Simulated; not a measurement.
# PH (singlet): inputs that go wrong

2 inputs are run for PH (singlet) as typed; the log has to tell whether the result can be used and what must change.

Computed with an electronic-structure code, Gaussian basis. Level: the settings change from run to run.

19 further runs of the same task are left out: 7 that didn't finish, 12 set aside as unsound or not needed.

### 1 The geometry

The geometry is a PBE0/def2-TZVP stationary point (not a proven minimum) of the parent state, kept for this charge and spin.

2 atoms, charge 0, spin multiplicity 1.

Atoms are counted from 1 here; the program's logs count them from 0.

Bond lengths: P1–H2 1.428 Å.

Coordinates:

```mol
HP
  3D, bonds by distance, orders not assigned

  2  1  0  0  0  0  0  0  0  0999 V2000
    0.0000    0.0000    0.0000 P   0  0
    0.0000    0.0000    1.4282 H   0  0
  1  2  8  0
M  END
```

### 2 Attempt 1

Contents of in.yaml:

```yaml
crystal:
  periodic: [false, false, false]
  atoms:
    - {symbol: P, position_ang: [0.000000, 0.000000, 0.000000]}
    - {symbol: H, position_ang: [0.000000, 0.000000, 1.428200]}
basis:
  gaussian: {orbitals: "6-31G*"}
correlation: {active_space: {ras: {orbitals: [3, 0, 13], electrons: 7, max_holes: 2, max_particles: 2}, fixed_orbitals: true}}
accuracy: high
output: {forces: true}
```

On the command line:

```bash
> dft run in.yaml --threads 1 --pin off --events-out ev --progress --plain --max-ram 2393MiB
```

The program printed:

```text
Functional definition: HF
  name "HF"
  cite "Fock, Z. Phys. 61, 126 (1930) doi:10.1007/BF01340294"
  parent pbe
  exchange = exact_x
  correlation = 0
315 factors; integrals over basis functions are off by at most 3.4e-9 eV
mean field evaluation 1: about -9284.0508 eV, gradient 6.1e0 eV
mean field evaluation 2: about -9284.0519 eV, gradient 6.2e0 eV
mean field evaluation 4: about -9284.2421 eV, gradient 3.2e-1 eV
mean field evaluation 8: about -9284.2424 eV, gradient 9.9e-5 eV
mean field evaluation 16: about -9284.2424 eV, gradient 8.7e-3 eV
mean field -9284.24241368 eV, -341.1896156171 hartree, gradient 1.7e-8 eV, S^2 0.000000; 2 other end points of the search recorded, 0 dependent functions left out
reference -9284.24241368 eV, -341.1896156171 hartree; 8, 8 occupied and 13, 13 virtual orbitals, 315 factors
Error: 7 electrons in 16 orbitals form no window around the highest filled level of the reference
```

It took 0.12 s on 1 thread of Arm Neoverse V2, shared host.

**Diagnosis.** The run stopped with an error. The electron count of the restricted space is wrong. Fix: count the correlated electrons again.

### 3 Attempt 2

Contents of in.yaml:

```yaml
crystal:
  periodic: [false, false, false]
  atoms:
    - {symbol: P, position_ang: [0.000000, 0.000000, 0.000000]}
    - {symbol: H, position_ang: [0.000000, 0.000000, 1.428200]}
basis:
  gaussian: {orbitals: cc-pVTZ-DK}
magnetization: {spin_polarized: false, initial_magnetization: 4}
correlation: {method: ccsdt_q, electrons: outside_noble_gas}
```

The command is unchanged.

The program printed (excerpt; [...] marks lines left out):

```text
Functional definition: HF
  name "HF"
  cite "Fock, Z. Phys. 61, 126 (1930) doi:10.1007/BF01340294"
  parent pbe
[...]
505 factors; integrals over basis functions are off by at most 2.4e-7 eV
[...]
a density is far from that of the atoms, so the factors are made again for it
519 factors; integrals over basis functions are off by at most 1.4e-7 eV
[...]
mean field -9303.04956503 eV, -341.8807656815 hartree, gradient 1.9e-6 eV, S^2 6.000000; 1 other end points of the search recorded, 0 dependent functions left out
5 core orbitals not correlated: weight in the atoms' cores, before any rotation towards them, 1.000 or more for the frozen orbitals, at most 0.000 for the correlated occupied ones
reference -9303.04956503 eV, -341.8807656815 hartree; 5, 1 occupied and 38, 42 virtual orbitals, 519 factors
second order -2.39737115 eV of doubles, -0.05688431 eV of singles
cycle   1  -2.82505556 eV  change   -3.7e-1 eV  update   5.4e-2
[...]
cycle  14  -3.09262562 eV  change    1.7e-7 eV  update   1.1e-7
perturbative correction -0.00363622 eV, -0.0001336285 hartree
Total energy: -9306.14582687 eV, -341.9945512053 hartree
Relativity: scalar
```

Wall time 10 s (1 thread of Arm Neoverse V2, shared host).

What is wrong: The run converged, which proves nothing about the input. Far too many unpaired electrons are asked for. Its energy belongs to the state of multiplicity 5, not to the singlet that was meant. To mend it, set initial_magnetization to that of the wanted state.

### 4 How the runs ended

```csv
attempt,level,ended,cause,time
1,CISD/6-31G*,stopped by an error,the electron count of the restricted space is wrong,0.12 s
2,CCSDT(Q) on ROHF/cc-pVTZ-DK,converged,far too many unpaired electrons are asked for,10 s
```

1 stopped by an error, 1 converged. The input that converges on a wrong geometry or spin is the dangerous one: no error points at it, so geometry and ⟨S²⟩ have to be checked.
